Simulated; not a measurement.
# CH₄O with CHN: structure and interaction energy, part 3 of 4

Gaussian basis. Earlier steps stand in the parts before.

### 12 revPBE-D4/def2-TZVPPD

The inputs:

ab/in.yaml

```yaml
crystal:
  periodic: [false, false, false]
  atoms:
    - {symbol: C, position_ang: [0.103688, 0.297500, -1.412657]}
    - {symbol: O, position_ang: [0.015526, -0.706627, -0.418752]}
    - {symbol: H, position_ang: [0.483599, 1.195672, -0.925963]}
    - {symbol: H, position_ang: [-0.873670, 0.527320, -1.849526]}
    - {symbol: H, position_ang: [0.799007, 0.017141, -2.210438]}
    - {symbol: H, position_ang: [-0.325396, -1.512232, -0.812714]}
    - {symbol: C, position_ang: [-0.066202, 0.052537, 2.523057]}
    - {symbol: N, position_ang: [-0.093260, 0.395036, 3.617043]}
    - {symbol: H, position_ang: [-0.043394, -0.266445, 1.489950]}
basis:
  gaussian: {orbitals: "def2-TZVPPD.json"}
hamiltonian: {xc: {name: revPBE}, dispersion: d4}
```

a/in.yaml

```yaml
crystal:
  periodic: [false, false, false]
  atoms:
    - {symbol: C, position_ang: [0.103688, 0.297500, -1.412657]}
    - {symbol: O, position_ang: [0.015526, -0.706627, -0.418752]}
    - {symbol: H, position_ang: [0.483599, 1.195672, -0.925963]}
    - {symbol: H, position_ang: [-0.873670, 0.527320, -1.849526]}
    - {symbol: H, position_ang: [0.799007, 0.017141, -2.210438]}
    - {symbol: H, position_ang: [-0.325396, -1.512232, -0.812714]}
basis:
  gaussian:
    orbitals: "def2-TZVPPD.json"
    ghost_atoms:
      - {symbol: C, position_ang: [-0.066202, 0.052537, 2.523057]}
      - {symbol: N, position_ang: [-0.093260, 0.395036, 3.617043]}
      - {symbol: H, position_ang: [-0.043394, -0.266445, 1.489950]}
hamiltonian: {xc: {name: revPBE}, dispersion: d4}
```

b/in.yaml

```yaml
crystal:
  periodic: [false, false, false]
  atoms:
    - {symbol: C, position_ang: [-0.066202, 0.052537, 2.523057]}
    - {symbol: N, position_ang: [-0.093260, 0.395036, 3.617043]}
    - {symbol: H, position_ang: [-0.043394, -0.266445, 1.489950]}
basis:
  gaussian:
    orbitals: "def2-TZVPPD.json"
    ghost_atoms:
      - {symbol: C, position_ang: [0.103688, 0.297500, -1.412657]}
      - {symbol: O, position_ang: [0.015526, -0.706627, -0.418752]}
      - {symbol: H, position_ang: [0.483599, 1.195672, -0.925963]}
      - {symbol: H, position_ang: [-0.873670, 0.527320, -1.849526]}
      - {symbol: H, position_ang: [0.799007, 0.017141, -2.210438]}
      - {symbol: H, position_ang: [-0.325396, -1.512232, -0.812714]}
hamiltonian: {xc: {name: revPBE}, dispersion: d4}
```

One command serves all of them, each in its own folder.

Started as:

```sh
$ dft run in.yaml --threads 4 --pin off --events-out ev --progress --plain --max-ram 9574MiB
```

Output in ab, shortened:

```text
Functional definition: revPBE
  name "revPBE"
  cite "Zhang & Yang, Phys. Rev. Lett. 80, 890 (1998) doi:10.1103/PhysRevLett.80.890"
  cite "Perdew, Burke & Ernzerhof, Phys. Rev. Lett. 77, 3865 (1996) doi:10.1103/PhysRevLett.77.3865"
[...]
1006 factors; their error is unknown
[...]
mean field -5692.17982115 eV, -209.1837501291 hartree, gradient 2.8e-5 eV, S^2 0.000000; 0 other end points of the search recorded, 0 dependent functions left out
reference -5692.17988398 eV, -209.1837524381 hartree; 16, 16 occupied and 220, 220 virtual orbitals, 1006 factors
Total energy: -5692.49300821 eV, -209.1952595413 hartree
```

Log of a, shortened:

```text
[... 4 set-up lines as earlier in the session ...]
[...]
979 factors; their error is unknown
[...]
mean field -3149.40286128 eV, -115.7384204099 hartree, gradient 4.6e-5 eV, S^2 0.000000; 0 other end points of the search recorded, 0 dependent functions left out
reference -3149.40291338 eV, -115.7384223249 hartree; 9, 9 occupied and 227, 227 virtual orbitals, 979 factors
Total energy: -3149.58293168 eV, -115.7450378751 hartree
```

Log of b, shortened:

```text
[... 4 set-up lines as earlier in the session ...]
[...]
958 factors; their error is unknown
[...]
mean field -2542.61953267 eV, -93.4395443763 hartree, gradient 5.2e-5 eV, S^2 0.000000; 0 other end points of the search recorded, 0 dependent functions left out
reference -2542.61957199 eV, -93.4395458211 hartree; 7, 7 occupied and 229, 229 virtual orbitals, 958 factors
Total energy: -2542.69410960 eV, -93.4422850277 hartree
```

Times: 1.6 s (ab), 1.3 s (a), 1.2 s (b) on 4 threads of Arm Neoverse V1, shared host.

Interaction energy, ab − a − b: -216 meV.

### 13 B97M-V/def2-TZVPPD

Each input of step 12 (ab, a, b) changes in the same lines:

```diff
-hamiltonian: {xc: {name: revPBE}, dispersion: d4}
+hamiltonian: {xc: {name: B97M-V}}
```

Each run has its own folder and the same command.

Started as:

```sh
$ dft run in.yaml --threads 4 --pin off --events-out ev --progress --plain --max-ram 9574MiB
```

Log of ab, shortened:

```text
Functional definition: B97M-V
  name "B97M-V"
  cite "Mardirossian & Head-Gordon, J. Chem. Phys. 142, 074111 (2015) doi:10.1063/1.4907719"
[... 2 set-up lines as earlier in the session ...]
  # Of w^i u^j: cxij and so on, Table III.
[...]
  gx(w, u) = cx00 + cx01*u + cx02*u^2 + (cx10 + cx11*u)*w
[...]
  gos(w, u) = cos00 + cos01*u + cos03*u^3 + cos10*w + cos32*w^3*u^2
[...]
      + integral(e_c_pw_mod_opposite_spin*gos(b97_w_opposite, b97_u_opposite)) + vv10(b, c)
1006 factors; their error is unknown
[...]
mean field -5692.82527790 eV, -209.2074702274 hartree, gradient 4.7e-5 eV, S^2 0.000000; 0 other end points of the search recorded, 0 dependent functions left out
reference -5692.82534678 eV, -209.2074727585 hartree; 16, 16 occupied and 220, 220 virtual orbitals, 1006 factors
Total energy: -5692.82534678 eV, -209.2074727585 hartree
```

Log of a, shortened:

```text
[... 5 set-up lines as earlier in the session ...]
  # Of w^i u^j: cxij and so on, Table III.
[...]
  gx(w, u) = cx00 + cx01*u + cx02*u^2 + (cx10 + cx11*u)*w
[...]
  gos(w, u) = cos00 + cos01*u + cos03*u^3 + cos10*w + cos32*w^3*u^2
[...]
      + integral(e_c_pw_mod_opposite_spin*gos(b97_w_opposite, b97_u_opposite)) + vv10(b, c)
979 factors; their error is unknown
[...]
mean field -3149.64686058 eV, -115.7473872191 hartree, gradient 2.3e-5 eV, S^2 0.000000; 0 other end points of the search recorded, 0 dependent functions left out
reference -3149.64691728 eV, -115.7473893025 hartree; 9, 9 occupied and 227, 227 virtual orbitals, 979 factors
Total energy: -3149.64691728 eV, -115.7473893025 hartree
```

Log of b, shortened:

```text
[... 5 set-up lines as earlier in the session ...]
  # Of w^i u^j: cxij and so on, Table III.
[...]
  gx(w, u) = cx00 + cx01*u + cx02*u^2 + (cx10 + cx11*u)*w
[...]
  gos(w, u) = cos00 + cos01*u + cos03*u^3 + cos10*w + cos32*w^3*u^2
[...]
      + integral(e_c_pw_mod_opposite_spin*gos(b97_w_opposite, b97_u_opposite)) + vv10(b, c)
958 factors; their error is unknown
[...]
mean field -2542.93642615 eV, -93.4511899966 hartree, gradient 2.7e-5 eV, S^2 0.000000; 0 other end points of the search recorded, 0 dependent functions left out
reference -2542.93647020 eV, -93.4511916157 hartree; 7, 7 occupied and 229, 229 virtual orbitals, 958 factors
Total energy: -2542.93647020 eV, -93.4511916157 hartree
```

Wall times: 6.5 s (ab), 5 s (a), 3.9 s (b) on 4 threads of Arm Neoverse V1, shared host.

E(ab) − E(a) − E(b) = -242 meV.

### 14 HSE06-D4/def2-TZVPPD

Each input of step 13 (ab, a, b) changes in the same lines:

```diff
-hamiltonian: {xc: {name: B97M-V}}
+hamiltonian: {xc: hse06, dispersion: d4}
```

Each run has its own folder and the same command.

Started as:

```sh
$ dft run in.yaml --threads 4 --pin off --events-out ev --progress --plain --max-ram 9574MiB
```

ab printed, shortened:

```text
Functional definition: HSE06
  name "HSE06"
  cite "Heyd, Scuseria & Ernzerhof, J. Chem. Phys. 118, 8207 (2003) doi:10.1063/1.1564060"
  cite "Krukau, Vydrov, Izmaylov & Scuseria, J. Chem. Phys. 125, 224106 (2006) doi:10.1063/1.2404663"
  cite "Heyd & Scuseria, J. Chem. Phys. 120, 7274 (2004) doi:10.1063/1.1668634"
  cite "Ernzerhof & Perdew, J. Chem. Phys. 109, 3313 (1998) doi:10.1063/1.476928"
[...]
1006 factors; their error is unknown
101 factors; integrals over basis functions are off by at most 3.9e-6 eV
[...]
mean field -5686.77930397 eV, -208.9852847834 hartree, gradient 4.3e-5 eV, S^2 0.000000; 0 other end points of the search recorded, 0 dependent functions left out
reference -5686.77935286 eV, -208.9852865802 hartree; 16, 16 occupied and 220, 220 virtual orbitals, 1006 factors
Total energy: -5686.84617251 eV, -208.9877421569 hartree
```

Output in a, shortened:

```text
[... 6 set-up lines as earlier in the session ...]
[...]
979 factors; their error is unknown
96 factors; integrals over basis functions are off by at most 1.7e-5 eV
[...]
mean field -3146.60127758 eV, -115.6354641081 hartree, gradient 2.6e-5 eV, S^2 0.000000; 0 other end points of the search recorded, 0 dependent functions left out
reference -3146.60131721 eV, -115.6354655644 hartree; 9, 9 occupied and 227, 227 virtual orbitals, 979 factors
Total energy: -3146.63170040 eV, -115.6365821263 hartree
```

b printed, shortened:

```text
[... 6 set-up lines as earlier in the session ...]
[...]
958 factors; their error is unknown
98 factors; integrals over basis functions are off by at most 8.1e-6 eV
[...]
mean field -2539.93897303 eV, -93.3410356265 hartree, gradient 6.1e-5 eV, S^2 0.000000; 0 other end points of the search recorded, 0 dependent functions left out
reference -2539.93900362 eV, -93.3410367505 hartree; 7, 7 occupied and 229, 229 virtual orbitals, 958 factors
Total energy: -2539.95270078 eV, -93.3415401119 hartree
```

They took 2.5 s (ab), 1.4 s (a), 1.4 s (b) on 4 threads of Arm Neoverse V1, shared host.

E(ab) − E(a) − E(b) = -262 meV.

### 15 CCSD(T)/def2-TZVPPD

Each input of step 14 (ab, a, b) changes in the same lines:

```diff
-hamiltonian: {xc: hse06, dispersion: d4}
+correlation: {method: ccsd_t}
```

One command serves all of them, each in its own folder.

Started as:

```sh
$ dft run in.yaml --threads 4 --pin off --events-out ev --progress --plain --max-ram 9574MiB
```

Output in ab, shortened:

```text
Functional definition: HF
  name "HF"
  cite "Fock, Z. Phys. 61, 126 (1930) doi:10.1007/BF01340294"
[... 1 set-up line as earlier in the session ...]
[...]
1381 factors; integrals over basis functions are off by at most 1.1e-3 eV
[...]
mean field -5660.39935071 eV, -208.0158393821 hartree, gradient 2.5e-6 eV, S^2 0.000000; 0 other end points of the search recorded, 0 dependent functions left out
4 core orbitals not correlated: weight in the atoms' cores, before any rotation towards them, 1.000 or more for the frozen orbitals, at most 0.000 for the correlated occupied ones
reference -5660.39935071 eV, -208.0158393821 hartree; 12, 12 occupied and 220, 220 virtual orbitals, 1381 factors
second order -21.09719542 eV of doubles, -0.00000000 eV of singles
cycle   1  -21.01785637 eV  change    7.9e-2 eV  update   1.0e-1
[...]
cycle   9  -21.71406671 eV  change   -1.6e-5 eV  update   1.2e-5
perturbative correction -0.90124942 eV, -0.0331203053 hartree
Total energy: -5683.01466684 eV, -208.8469369205 hartree
```

Log of a, shortened:

```text
[... 4 set-up lines as earlier in the session ...]
[...]
1382 factors; integrals over basis functions are off by at most 1.1e-3 eV
[...]
mean field -3131.92412501 eV, -115.0960886998 hartree, gradient 1.3e-6 eV, S^2 0.000000; 0 other end points of the search recorded, 0 dependent functions left out
2 core orbitals not correlated: weight in the atoms' cores, before any rotation towards them, 1.000 or more for the frozen orbitals, at most 0.000 for the correlated occupied ones
reference -3131.92412501 eV, -115.0960886998 hartree; 7, 7 occupied and 227, 227 virtual orbitals, 1382 factors
second order -11.69809751 eV of doubles, -0.00000000 eV of singles
cycle   1  -11.88684293 eV  change   -1.9e-1 eV  update   6.5e-2
[...]
cycle   9  -12.20149186 eV  change   -3.4e-6 eV  update   1.0e-5
perturbative correction -0.41093354 eV, -0.0151015291 hartree
Total energy: -3144.53655041 eV, -115.5595867842 hartree
```

b printed, shortened:

```text
[... 4 set-up lines as earlier in the session ...]
[...]
1389 factors; integrals over basis functions are off by at most 1.1e-3 eV
[...]
mean field -2528.27138178 eV, -92.9122595564 hartree, gradient 1.8e-6 eV, S^2 0.000000; 0 other end points of the search recorded, 0 dependent functions left out
2 core orbitals not correlated: weight in the atoms' cores, before any rotation towards them, 1.000 or more for the frozen orbitals, at most 0.000 for the correlated occupied ones
reference -2528.27138178 eV, -92.9122595564 hartree; 5, 5 occupied and 229, 229 virtual orbitals, 1389 factors
second order -9.36907258 eV of doubles, -0.00000000 eV of singles
cycle   1  -9.10316344 eV  change    2.7e-1 eV  update   8.1e-2
[...]
cycle   9  -9.49270893 eV  change   -1.2e-5 eV  update   6.7e-6
perturbative correction -0.48353998 eV, -0.0177697665 hartree
Total energy: -2538.24763068 eV, -93.2788799415 hartree
```

They took 91 s (ab), 34 s (a), 23 s (b) on 4 threads of Arm Neoverse V1, shared host; peak memory 4.5 GiB.

Interaction energy, ab − a − b: -230 meV.

### 16 MP2/def2-QZVPPD

ab/in.yaml: that of step 15 with these lines changed.

```diff
@@ -13,3 +13,3 @@
 basis:
-  gaussian: {orbitals: "def2-TZVPPD.json"}
-correlation: {method: ccsd_t}
+  gaussian: {orbitals: "def2-QZVPPD.json"}
+correlation: {method: mp2}
```

a/in.yaml: that of step 15 with these lines changed.

```diff
@@ -11,3 +11,3 @@
   gaussian:
-    orbitals: "def2-TZVPPD.json"
+    orbitals: "def2-QZVPPD.json"
     ghost_atoms:
@@ -16,2 +16,2 @@
       - {symbol: H, position_ang: [-0.043394, -0.266445, 1.489950]}
-correlation: {method: ccsd_t}
+correlation: {method: mp2}
```

b/in.yaml: that of step 15 with these lines changed.

```diff
@@ -8,3 +8,3 @@
   gaussian:
-    orbitals: "def2-TZVPPD.json"
+    orbitals: "def2-QZVPPD.json"
     ghost_atoms:
@@ -16,2 +16,2 @@
       - {symbol: H, position_ang: [-0.325396, -1.512232, -0.812714]}
-correlation: {method: ccsd_t}
+correlation: {method: mp2}
```

The same command starts each run, in its folder.

Started as:

```sh
$ dft run in.yaml --threads 4 --pin off --events-out ev --progress --plain --max-ram 9574MiB
```

ab printed, shortened:

```text
[... 4 set-up lines as earlier in the session ...]
[...]
2442 factors; integrals over basis functions are off by at most 1.1e-3 eV
[...]
mean field -5660.63849023 eV, -208.0246275973 hartree, gradient 2.0e-6 eV, S^2 0.000000; 0 other end points of the search recorded, 0 dependent functions left out
4 core orbitals not correlated: weight in the atoms' cores, before any rotation towards them, 1.000 or more for the frozen orbitals, at most 0.000 for the correlated occupied ones
reference -5660.63849023 eV, -208.0246275973 hartree; 12, 12 occupied and 404, 404 virtual orbitals, 2442 factors
second order -22.48911997 eV of doubles, -0.00000000 eV of singles
Total energy: -5683.12761020 eV, -208.8510875125 hartree
```

Output in a, shortened:

```text
[... 4 set-up lines as earlier in the session ...]
[...]
2442 factors; integrals over basis functions are off by at most 1.1e-3 eV
[...]
mean field -3132.06284723 eV, -115.1011866474 hartree, gradient 2.2e-6 eV, S^2 0.000000; 0 other end points of the search recorded, 0 dependent functions left out
2 core orbitals not correlated: weight in the atoms' cores, before any rotation towards them, 1.000 or more for the frozen orbitals, at most 0.000 for the correlated occupied ones
reference -3132.06284723 eV, -115.1011866474 hartree; 7, 7 occupied and 411, 411 virtual orbitals, 2442 factors
second order -12.49726873 eV of doubles, -0.00000000 eV of singles
Total energy: -3144.56011596 eV, -115.5604528022 hartree
```

Output in b, shortened:

```text
[... 4 set-up lines as earlier in the session ...]
[...]
2442 factors; integrals over basis functions are off by at most 1.1e-3 eV
[...]
mean field -2528.37088757 eV, -92.9159163270 hartree, gradient 2.0e-6 eV, S^2 0.000000; 0 other end points of the search recorded, 0 dependent functions left out
2 core orbitals not correlated: weight in the atoms' cores, before any rotation towards them, 1.000 or more for the frozen orbitals, at most 0.000 for the correlated occupied ones
reference -2528.37088757 eV, -92.9159163270 hartree; 5, 5 occupied and 413, 413 virtual orbitals, 2442 factors
second order -9.95323692 eV of doubles, -0.00000000 eV of singles
Total energy: -2538.32412449 eV, -93.2816910373 hartree
```

Wall times: 17 s (ab), 12 s (a), 12 s (b) on 4 threads of Arm Neoverse V1, shared host; peak memory 2 GiB.

E(ab) − E(a) − E(b) = -243 meV.

### 17 Hartree-Fock/STO-3G

ab/in.yaml: that of step 16 with these lines changed.

```diff
@@ -13,3 +13,3 @@
 basis:
-  gaussian: {orbitals: "def2-QZVPPD.json"}
-correlation: {method: mp2}
+  gaussian: {orbitals: STO-3G}
+hamiltonian: {xc: hf}
```

a/in.yaml: that of step 16 with these lines changed.

```diff
@@ -11,3 +11,3 @@
   gaussian:
-    orbitals: "def2-QZVPPD.json"
+    orbitals: STO-3G
     ghost_atoms:
@@ -16,2 +16,2 @@
       - {symbol: H, position_ang: [-0.043394, -0.266445, 1.489950]}
-correlation: {method: mp2}
+hamiltonian: {xc: hf}
```

b/in.yaml: that of step 16 with these lines changed.

```diff
@@ -8,3 +8,3 @@
   gaussian:
-    orbitals: "def2-QZVPPD.json"
+    orbitals: STO-3G
     ghost_atoms:
@@ -16,2 +16,2 @@
       - {symbol: H, position_ang: [-0.325396, -1.512232, -0.812714]}
-correlation: {method: mp2}
+hamiltonian: {xc: hf}
```

Each run has its own folder and the same command.

Started as:

```sh
$ dft run in.yaml --threads 4 --pin off --events-out ev --progress --plain --max-ram 9574MiB
```

Output in ab, shortened:

```text
[... 4 set-up lines as earlier in the session ...]
[...]
343 factors; integrals over basis functions are off by at most 4.3e-5 eV
[...]
mean field -5584.62312747 eV, -205.2311145411 hartree, gradient 7.6e-5 eV, S^2 0.000000; 0 other end points of the search recorded, 0 dependent functions left out
reference -5584.62312747 eV, -205.2311145411 hartree; 16, 16 occupied and 9, 9 virtual orbitals, 343 factors
Total energy: -5584.62312747 eV, -205.2311145411 hartree
```

Log of a, shortened:

```text
[... 4 set-up lines as earlier in the session ...]
[...]
302 factors; integrals over basis functions are off by at most 2.3e-3 eV
[...]
mean field -3089.89925195 eV, -113.5517031003 hartree, gradient 7.0e-6 eV, S^2 0.000000; 0 other end points of the search recorded, 0 dependent functions left out
reference -3089.89925195 eV, -113.5517031003 hartree; 9, 9 occupied and 16, 16 virtual orbitals, 302 factors
Total energy: -3089.89925195 eV, -113.5517031003 hartree
```

Log of b, shortened:

```text
[... 4 set-up lines as earlier in the session ...]
[...]
284 factors; integrals over basis functions are off by at most 2.6e-3 eV
[...]
mean field -2494.60380209 eV, -91.6749988235 hartree, gradient 5.5e-5 eV, S^2 0.000000; 0 other end points of the search recorded, 0 dependent functions left out
reference -2494.60380209 eV, -91.6749988235 hartree; 7, 7 occupied and 18, 18 virtual orbitals, 284 factors
Total energy: -2494.60380209 eV, -91.6749988235 hartree
```

Wall times: 0.1 s (ab), 0.1 s (a), 0.1 s (b) on 4 threads of Arm Neoverse V1, shared host.

E(ab) − E(a) − E(b) = -120 meV.

### 18 PBE-D4/STO-3G

The same edit goes into each in.yaml of step 17 (ab, a, b):

```diff
-hamiltonian: {xc: hf}
+hamiltonian: {xc: pbe, dispersion: d4}
```

Each run has its own folder and the same command.

Started as:

```sh
$ dft run in.yaml --threads 4 --pin off --events-out ev --progress --plain --max-ram 9574MiB
```

Log of ab, shortened:

```text
[... 4 set-up lines as earlier in the session ...]
[...]
343 factors; integrals over basis functions are off by at most 4.3e-5 eV
[...]
mean field -5609.22720786 eV, -206.1352978181 hartree, gradient 1.2e-5 eV, S^2 0.000000; 0 other end points of the search recorded, 0 dependent functions left out
reference -5609.22722812 eV, -206.1352985626 hartree; 16, 16 occupied and 9, 9 virtual orbitals, 343 factors
Total energy: -5609.31343992 eV, -206.1384667879 hartree
```

Output in a, shortened:

```text
[... 4 set-up lines as earlier in the session ...]
[...]
302 factors; integrals over basis functions are off by at most 2.3e-3 eV
[...]
mean field -3102.99711951 eV, -114.0330408550 hartree, gradient 1.1e-5 eV, S^2 0.000000; 0 other end points of the search recorded, 0 dependent functions left out
reference -3102.99713854 eV, -114.0330415544 hartree; 9, 9 occupied and 16, 16 virtual orbitals, 302 factors
Total energy: -3103.03865072 eV, -114.0345670988 hartree
```

Log of b, shortened:

```text
[... 4 set-up lines as earlier in the session ...]
[...]
284 factors; integrals over basis functions are off by at most 2.6e-3 eV
[...]
mean field -2505.98200406 eV, -92.0931400335 hartree, gradient 4.2e-6 eV, S^2 0.000000; 0 other end points of the search recorded, 0 dependent functions left out
reference -2505.98201498 eV, -92.0931404349 hartree; 7, 7 occupied and 18, 18 virtual orbitals, 284 factors
Total energy: -2506.00053907 eV, -92.0938211827 hartree
```

They took 0.25 s (ab), 0.25 s (a), 0.25 s (b) on 4 threads of Arm Neoverse V1, shared host.

Interaction energy, ab − a − b: -274 meV.

(Continued in part 4 of 4.)
